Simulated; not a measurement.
### Question
WSe2 in space group P6_3/mmc (No. 194; W on 2d, Se on 4f) is relaxed with the unnamed program at the r²SCAN+D4 level (PAW). What lattice parameters of the conventional cell result?

### Answer
a = 3.303 Å, c = 13.227 Å.

### Question
Give the free coordinates with the occupied sites.

### Answer
In one choice of origin and axes:

| atom | site | symmetry | x | y | z |
|---|---|---|---|---|---|
| W | 2d | -6m2 | 0.6667 | 0.3333 | 0.2500 |
| Se | 4f | 3m. | 0.3333 | 0.6667 | 0.1242 |

### Question
Is it a metal or does it have a gap at this level?

### Answer
A gap of 1.17 eV, indirect.

Measured, for comparison: gap (eV) 1.20 [bulk 2H; room temperature; as given in Carlos M. O. Bastos, Rafael Besse, Juarez L. F. Da Silva et al., Physical Review Materials (2019), arXiv:1903.08112] against 1.17; a (Å) 3.282 [room temperature; 300 K; as given in arXiv:1605.07067] against 3.303; c (Å) 12.960 [room temperature; 300 K; as given in arXiv:1605.07067] against 13.227. The calculation is for a static lattice.

Symmetry was held in the r²SCAN+D4 relaxation; of distortions, only those at the zone centre were tested. No spin polarisation was allowed. Spin–orbit coupling is left out wherever it is not named.

Potentials: the later of the program's two PAW sets.
